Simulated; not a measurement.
# SiH (quartet): PBE, r2SCAN, PBE0, B3LYP, wB97M-V, B2PLYP over vertical spin and charge gaps, cc-pVTZ, part 2 of 3

Gaussian basis; cc-pVTZ, all electrons in the functionals, frozen cores in the correlation of double hybrids and RPA.

**14. PBE0, charge 0, sextet**

The input, in.yaml:

```yaml
crystal:
  periodic: [false, false, false]
  atoms:
    - {symbol: Si, position_ang: [0.000000, 0.000000, 0.000000]}
    - {symbol: H, position_ang: [0.000000, 0.000000, 1.499536]}
basis:
  gaussian: {orbitals: cc-pVTZ}
magnetization: {spin_polarized: true, initial_magnetization: 5}
hamiltonian: {xc: {name: PBE0}}
output: {forces: true, orbitals: {seedname: orbitals}}
```

The run is started by

```console
$ dft run in.yaml --threads 1 --pin off --events-out ev --progress --plain --max-ram 2393MiB
```

What it wrote, shortened:

```text
Functional definition: PBE0
  name "PBE0"
  cite "Adamo & Barone, J. Chem. Phys. 110, 6158 (1999) doi:10.1063/1.478522"
  cite "Perdew, Burke & Ernzerhof, Phys. Rev. Lett. 77, 3865 (1996) doi:10.1103/PhysRevLett.77.3865"
  parent pbe
[...]
344 factors; their error is unknown
[...]
mean field -7876.08403809 eV, -289.4407497984 hartree, gradient 5.5e-5 eV, S^2 8.750009; 0 other end points of the search recorded, 0 dependent functions left out
[...]
reference -7876.08406062 eV, -289.4407506264 hartree; 10, 5 occupied and 38, 43 virtual orbitals, 344 factors
Total energy: -7876.08406062 eV, -289.4407506264 hartree
Atom 0 at     0.000000     0.000000     0.000000 Å, force     0.000000    -0.000000    -8.959188 eV/Å
Atom 1 at     0.000000     0.000000     1.499536 Å, force     0.000000     0.000000     8.959188 eV/Å
Dipole moment:    -0.000000     0.000000     0.319047 e Å
```

Wall time 0.81 s (1 thread of Arm Neoverse V1, shared host).

From the report: ⟨S²⟩ of the determinant 8.750 (pure sextet: 8.75).

From charge 0, quartet: +10.062 eV.

**15. PBE0, charge 1, triplet**

The input, in.yaml:

```yaml
crystal:
  periodic: [false, false, false]
  atoms:
    - {symbol: Si, position_ang: [0.000000, 0.000000, 0.000000]}
    - {symbol: H, position_ang: [0.000000, 0.000000, 1.499536]}
basis:
  gaussian: {orbitals: cc-pVTZ}
total_charge: 1
magnetization: {spin_polarized: true, initial_magnetization: 2}
hamiltonian: {xc: {name: PBE0}}
output: {orbitals: {seedname: orbitals}}
```

The command is unchanged.

What it wrote, shortened:

```text
Functional definition: PBE0
  name "PBE0"
  cite "Adamo & Barone, J. Chem. Phys. 110, 6158 (1999) doi:10.1063/1.478522"
  cite "Perdew, Burke & Ernzerhof, Phys. Rev. Lett. 77, 3865 (1996) doi:10.1103/PhysRevLett.77.3865"
  parent pbe
[...]
344 factors; their error is unknown
[...]
mean field -7877.64684814 eV, -289.4981820085 hartree, gradient 1.5e-5 eV, S^2 2.005373; 0 other end points of the search recorded, 0 dependent functions left out
reference -7877.64687107 eV, -289.4981828510 hartree; 8, 6 occupied and 40, 42 virtual orbitals, 344 factors
Total energy: -7877.64687107 eV, -289.4981828510 hartree
```

Run time: 0.54 s. Hardware: 1 thread of Arm Neoverse V1, shared host.

From the report: ⟨S²⟩ of the determinant 2.005 (pure triplet: 2.00).

From charge 0, quartet: +8.499 eV.

**16. PBE0, charge 1, quintet**

Edit in.yaml of step 15 so:

```diff
@@ -8,3 +8,3 @@
 total_charge: 1
-magnetization: {spin_polarized: true, initial_magnetization: 2}
+magnetization: {spin_polarized: true, initial_magnetization: 4}
 hamiltonian: {xc: {name: PBE0}}
```

The command is unchanged.

What it wrote, shortened:

```text
Functional definition: PBE0
  name "PBE0"
  cite "Adamo & Barone, J. Chem. Phys. 110, 6158 (1999) doi:10.1063/1.478522"
  cite "Perdew, Burke & Ernzerhof, Phys. Rev. Lett. 77, 3865 (1996) doi:10.1103/PhysRevLett.77.3865"
  parent pbe
[...]
344 factors; their error is unknown
[...]
mean field -7871.13862776 eV, -289.2590093210 hartree, gradient 1.2e-5 eV, S^2 6.000009; 0 other end points of the search recorded, 0 dependent functions left out
reference -7871.13865098 eV, -289.2590101742 hartree; 9, 5 occupied and 39, 43 virtual orbitals, 344 factors
Total energy: -7871.13865098 eV, -289.2590101742 hartree
```

Run time: 0.6 s. Hardware: 1 thread of Arm Neoverse V1, shared host.

From the report: ⟨S²⟩ of the determinant 6.000 (pure quintet: 6.00).

From charge 0, quartet: +15.007 eV.

**17. B3LYP, charge 0, quartet**

The input, in.yaml:

```yaml
crystal:
  periodic: [false, false, false]
  atoms:
    - {symbol: Si, position_ang: [0.000000, 0.000000, 0.000000]}
    - {symbol: H, position_ang: [0.000000, 0.000000, 1.499536]}
basis:
  gaussian: {orbitals: cc-pVTZ}
magnetization: {spin_polarized: true, initial_magnetization: 3}
hamiltonian: {xc: {name: B3LYP}}
```

The command is unchanged.

What it wrote, shortened:

```text
Functional definition: B3LYP
  name "B3LYP"
  cite "Stephens, Devlin, Chabalowski & Frisch, J. Phys. Chem. 98, 11623 (1994) doi:10.1021/j100096a001"
  cite "Becke, Phys. Rev. A 38, 3098 (1988) doi:10.1103/PhysRevA.38.3098"
  cite "Lee, Yang & Parr, Phys. Rev. B 37, 785 (1988) doi:10.1103/PhysRevB.37.785"
  cite "Vosko, Wilk & Nusair, Can. J. Phys. 58, 1200 (1980) doi:10.1139/p80-159"
[...]
344 factors; their error is unknown
[...]
mean field -7889.88168826 eV, -289.9478040897 hartree, gradient 4.3e-5 eV, S^2 3.751332; 0 other end points of the search recorded, 0 dependent functions left out
reference -7889.88185916 eV, -289.9478103700 hartree; 9, 6 occupied and 39, 42 virtual orbitals, 344 factors
Total energy: -7889.88185916 eV, -289.9478103700 hartree
```

Wall time 0.51 s (1 thread of Arm Neoverse V1, shared host).

From the report: ⟨S²⟩ of the determinant 3.751 (pure quartet: 3.75).

**18. B3LYP, charge 0, doublet**

Edit in.yaml of step 17 so:

```diff
@@ -7,3 +7,3 @@
   gaussian: {orbitals: cc-pVTZ}
-magnetization: {spin_polarized: true, initial_magnetization: 3}
+magnetization: {spin_polarized: true, initial_magnetization: 1}
 hamiltonian: {xc: {name: B3LYP}}
```

The command is unchanged.

What it wrote, shortened:

```text
Functional definition: B3LYP
  name "B3LYP"
  cite "Stephens, Devlin, Chabalowski & Frisch, J. Phys. Chem. 98, 11623 (1994) doi:10.1021/j100096a001"
  cite "Becke, Phys. Rev. A 38, 3098 (1988) doi:10.1103/PhysRevA.38.3098"
  cite "Lee, Yang & Parr, Phys. Rev. B 37, 785 (1988) doi:10.1103/PhysRevB.37.785"
  cite "Vosko, Wilk & Nusair, Can. J. Phys. 58, 1200 (1980) doi:10.1139/p80-159"
[...]
344 factors; their error is unknown
[...]
mean field -7891.76026276 eV, -290.0168404293 hartree, gradient 1.4e-5 eV, S^2 0.754968; 2 other end points of the search recorded, 0 dependent functions left out
reference -7891.76042586 eV, -290.0168464230 hartree; 8, 7 occupied and 40, 41 virtual orbitals, 344 factors
Total energy: -7891.76042586 eV, -290.0168464230 hartree
```

Run time: 0.81 s. Hardware: 1 thread of Arm Neoverse V1, shared host.

From the report: ⟨S²⟩ of the determinant 0.755 (pure doublet: 0.75).

From charge 0, quartet: -1.879 eV.

**19. B3LYP, charge 0, sextet**

Edit in.yaml of step 18 so:

```diff
@@ -7,3 +7,3 @@
   gaussian: {orbitals: cc-pVTZ}
-magnetization: {spin_polarized: true, initial_magnetization: 1}
+magnetization: {spin_polarized: true, initial_magnetization: 5}
 hamiltonian: {xc: {name: B3LYP}}
```

Launched as before.

What it wrote, shortened:

```text
Functional definition: B3LYP
  name "B3LYP"
  cite "Stephens, Devlin, Chabalowski & Frisch, J. Phys. Chem. 98, 11623 (1994) doi:10.1021/j100096a001"
  cite "Becke, Phys. Rev. A 38, 3098 (1988) doi:10.1103/PhysRevA.38.3098"
  cite "Lee, Yang & Parr, Phys. Rev. B 37, 785 (1988) doi:10.1103/PhysRevB.37.785"
  cite "Vosko, Wilk & Nusair, Can. J. Phys. 58, 1200 (1980) doi:10.1139/p80-159"
[...]
344 factors; their error is unknown
[...]
mean field -7879.38071857 eV, -289.5619005713 hartree, gradient 1.1e-5 eV, S^2 8.750013; 0 other end points of the search recorded, 0 dependent functions left out
reference -7879.38093190 eV, -289.5619084112 hartree; 10, 5 occupied and 38, 43 virtual orbitals, 344 factors
Total energy: -7879.38093190 eV, -289.5619084112 hartree
```

It took 0.66 s on 1 thread of Arm Neoverse V1, shared host.

From the report: ⟨S²⟩ of the determinant 8.750 (pure sextet: 8.75).

From charge 0, quartet: +10.501 eV.

**20. B3LYP, charge 1, triplet**

Edit in.yaml of step 19 so:

```diff
@@ -7,3 +7,4 @@
   gaussian: {orbitals: cc-pVTZ}
-magnetization: {spin_polarized: true, initial_magnetization: 5}
+total_charge: 1
+magnetization: {spin_polarized: true, initial_magnetization: 2}
 hamiltonian: {xc: {name: B3LYP}}
```

Same command.

What it wrote, shortened:

```text
Functional definition: B3LYP
  name "B3LYP"
  cite "Stephens, Devlin, Chabalowski & Frisch, J. Phys. Chem. 98, 11623 (1994) doi:10.1021/j100096a001"
  cite "Becke, Phys. Rev. A 38, 3098 (1988) doi:10.1103/PhysRevA.38.3098"
  cite "Lee, Yang & Parr, Phys. Rev. B 37, 785 (1988) doi:10.1103/PhysRevB.37.785"
  cite "Vosko, Wilk & Nusair, Can. J. Phys. 58, 1200 (1980) doi:10.1139/p80-159"
[...]
344 factors; their error is unknown
[...]
mean field -7881.55833131 eV, -289.6419263635 hartree, gradient 7.5e-5 eV, S^2 2.004811; 0 other end points of the search recorded, 0 dependent functions left out
reference -7881.55849819 eV, -289.6419324962 hartree; 8, 6 occupied and 40, 42 virtual orbitals, 344 factors
Total energy: -7881.55849819 eV, -289.6419324962 hartree
```

It took 0.54 s on 1 thread of Arm Neoverse V1, shared host.

From the report: ⟨S²⟩ of the determinant 2.005 (pure triplet: 2.00).

From charge 0, quartet: +8.323 eV.

**21. B3LYP, charge 1, quintet**

Edit in.yaml of step 20 so:

```diff
@@ -8,3 +8,3 @@
 total_charge: 1
-magnetization: {spin_polarized: true, initial_magnetization: 2}
+magnetization: {spin_polarized: true, initial_magnetization: 4}
 hamiltonian: {xc: {name: B3LYP}}
```

The command is unchanged.

What it wrote, shortened:

```text
Functional definition: B3LYP
  name "B3LYP"
  cite "Stephens, Devlin, Chabalowski & Frisch, J. Phys. Chem. 98, 11623 (1994) doi:10.1021/j100096a001"
  cite "Becke, Phys. Rev. A 38, 3098 (1988) doi:10.1103/PhysRevA.38.3098"
  cite "Lee, Yang & Parr, Phys. Rev. B 37, 785 (1988) doi:10.1103/PhysRevB.37.785"
  cite "Vosko, Wilk & Nusair, Can. J. Phys. 58, 1200 (1980) doi:10.1139/p80-159"
[...]
344 factors; their error is unknown
[...]
mean field -7874.56567722 eV, -289.3849510656 hartree, gradient 9.2e-6 eV, S^2 6.000012; 0 other end points of the search recorded, 0 dependent functions left out
reference -7874.56587572 eV, -289.3849583603 hartree; 9, 5 occupied and 39, 43 virtual orbitals, 344 factors
Total energy: -7874.56587572 eV, -289.3849583603 hartree
```

It took 0.6 s on 1 thread of Arm Neoverse V1, shared host.

From the report: ⟨S²⟩ of the determinant 6.000 (pure quintet: 6.00).

From charge 0, quartet: +15.316 eV.

**22. wB97M-V, charge 0, quartet**

The input, in.yaml:

```yaml
crystal:
  periodic: [false, false, false]
  atoms:
    - {symbol: Si, position_ang: [0.000000, 0.000000, 0.000000]}
    - {symbol: H, position_ang: [0.000000, 0.000000, 1.499536]}
basis:
  gaussian: {orbitals: cc-pVTZ}
magnetization: {spin_polarized: true, initial_magnetization: 3}
hamiltonian: {xc: {name: wB97M-V}}
output: {orbitals: {seedname: orbitals}}
```

Launched as before.

What it wrote, shortened:

```text
Functional definition: wB97M-V
  name "wB97M-V"
  cite "Mardirossian & Head-Gordon, J. Chem. Phys. 144, 214110 (2016) doi:10.1063/1.4952647"
  cite "Becke, J. Chem. Phys. 107, 8554 (1997) doi:10.1063/1.475007"
  cite "Vydrov & Van Voorhis, J. Chem. Phys. 133, 244103 (2010) doi:10.1063/1.3521275"
  # Of w^i u^j: cxij and so on, Table III.
[...]
  gx(w, u) = 1 - cx + cx01*u + cx10*w
[...]
      + integral(e_c_pw_mod_opposite_spin*gos(b97_w_opposite, b97_u_opposite)) + vv10(b, c)
344 factors; their error is unknown
73 factors; integrals over basis functions are off by at most 1.4e-4 eV
[...]
mean field -7888.54612586 eV, -289.8987230767 hartree, gradient 6.3e-5 eV, S^2 3.751158; 0 other end points of the search recorded, 0 dependent functions left out
reference -7888.54615259 eV, -289.8987240592 hartree; 9, 6 occupied and 39, 42 virtual orbitals, 344 factors
Total energy: -7888.54615259 eV, -289.8987240592 hartree
```

It took 2.3 s on 1 thread of Arm Neoverse V1, shared host.

From the report: ⟨S²⟩ of the determinant 3.751 (pure quartet: 3.75).

**23. wB97M-V, charge 0, doublet**

Edit in.yaml of step 22 so:

```diff
@@ -7,3 +7,3 @@
   gaussian: {orbitals: cc-pVTZ}
-magnetization: {spin_polarized: true, initial_magnetization: 3}
+magnetization: {spin_polarized: true, initial_magnetization: 1}
 hamiltonian: {xc: {name: wB97M-V}}
```

The command is unchanged.

What it wrote, shortened:

```text
Functional definition: wB97M-V
  name "wB97M-V"
  cite "Mardirossian & Head-Gordon, J. Chem. Phys. 144, 214110 (2016) doi:10.1063/1.4952647"
  cite "Becke, J. Chem. Phys. 107, 8554 (1997) doi:10.1063/1.475007"
  cite "Vydrov & Van Voorhis, J. Chem. Phys. 133, 244103 (2010) doi:10.1063/1.3521275"
  # Of w^i u^j: cxij and so on, Table III.
[...]
  gx(w, u) = 1 - cx + cx01*u + cx10*w
[...]
      + integral(e_c_pw_mod_opposite_spin*gos(b97_w_opposite, b97_u_opposite)) + vv10(b, c)
344 factors; their error is unknown
73 factors; integrals over basis functions are off by at most 1.4e-4 eV
[...]
mean field -7890.46636237 eV, -289.9692904669 hartree, gradient 1.8e-5 eV, S^2 0.751893; 0 other end points of the search recorded, 0 dependent functions left out
reference -7890.46639060 eV, -289.9692915045 hartree; 8, 7 occupied and 40, 41 virtual orbitals, 344 factors
Total energy: -7890.46639060 eV, -289.9692915045 hartree
```

It took 2 s on 1 thread of Arm Neoverse V1, shared host.

From the report: ⟨S²⟩ of the determinant 0.752 (pure doublet: 0.75).

From charge 0, quartet: -1.920 eV.

**24. wB97M-V, charge 0, sextet**

The input, in.yaml:

```yaml
crystal:
  periodic: [false, false, false]
  atoms:
    - {symbol: Si, position_ang: [0.000000, 0.000000, 0.000000]}
    - {symbol: H, position_ang: [0.000000, 0.000000, 1.499536]}
basis:
  gaussian: {orbitals: cc-pVTZ}
magnetization: {spin_polarized: true, initial_magnetization: 5}
hamiltonian: {xc: {name: wB97M-V}}
output: {forces: true, orbitals: {seedname: orbitals}}
```

Same command.

What it wrote:

```text
Functional definition: wB97M-V
  name "wB97M-V"
  cite "Mardirossian & Head-Gordon, J. Chem. Phys. 144, 214110 (2016) doi:10.1063/1.4952647"
  cite "Becke, J. Chem. Phys. 107, 8554 (1997) doi:10.1063/1.475007"
  cite "Vydrov & Van Voorhis, J. Chem. Phys. 133, 244103 (2010) doi:10.1063/1.3521275"
  # Of w^i u^j: cxij and so on, Table III.
  parameter omega = 0.3/bohr
  parameter cx = 0.15
  parameter cx01 = 1.007
  parameter cx10 = 0.259
  parameter css00 = 0.443
  parameter css04 = -1.437
  parameter css10 = -4.535
  parameter css20 = -3.390
  parameter css43 = 4.278
  parameter cos00 = 1.000
  parameter cos10 = 1.358
  parameter cos20 = 2.924
  parameter cos21 = -8.812
  parameter cos60 = -1.390
  parameter cos61 = 9.142
  parameter b = 6.0
  parameter c = 0.01
  gx(w, u) = 1 - cx + cx01*u + cx10*w
  gss(w, u) = css00 + css04*u^4 + css10*w + css20*w^2 + css43*w^4*u^3
  gos(w, u) = cos00 + cos10*w + (cos20 + cos21*u)*w^2 + (cos60 + cos61*u)*w^6
  exchange = spin_sum(e_x_unif_sr(omega)*gx(b97_w, b97_u_x)) + cx*exact_x_sr(omega) + exact_x_lr(omega)
  correlation = spin_sum(e_c_pw_mod_same_spin*gss(b97_w, b97_u_same))
      + integral(e_c_pw_mod_opposite_spin*gos(b97_w_opposite, b97_u_opposite)) + vv10(b, c)
344 factors; their error is unknown
73 factors; integrals over basis functions are off by at most 1.4e-4 eV
mean field evaluation 1: about -7877.7732 eV, gradient 5.0e0 eV
mean field evaluation 2: about -7878.0317 eV, gradient 1.5e0 eV
mean field evaluation 4: about -7878.0501 eV, gradient 1.1e-1 eV
mean field evaluation 8: about -7878.0652 eV, gradient 2.0e-2 eV
mean field evaluation 16: about -7878.0652 eV, gradient 3.8e-5 eV
a density is far from that of the atoms, so the factors are made again for it
289 factors; integrals over basis functions are off by at most 9.1e-4 eV
82 factors; integrals over basis functions are off by at most 1.3e-4 eV
mean field -7878.06532413 eV, -289.5135607171 hartree, gradient 1.5e-5 eV, S^2 8.750006; 0 other end points of the search recorded, 0 dependent functions left out
the calculation of the forces begins
reference -7878.06535072 eV, -289.5135616945 hartree; 10, 5 occupied and 38, 43 virtual orbitals, 289 factors
Total energy: -7878.06535072 eV, -289.5135616945 hartree
Atom 0 at     0.000000     0.000000     0.000000 Å, force     0.000000     0.000000    -9.214009 eV/Å
Atom 1 at     0.000000     0.000000     1.499536 Å, force    -0.000000    -0.000000     9.214009 eV/Å
Dipole moment:    -0.000000     0.000000     0.292560 e Å
```

Run time: 4.2 s. Hardware: 1 thread of Arm Neoverse V1, shared host.

From the report: ⟨S²⟩ of the determinant 8.750 (pure sextet: 8.75).

From charge 0, quartet: +10.481 eV.

(Part 2 of 3 ends here.)
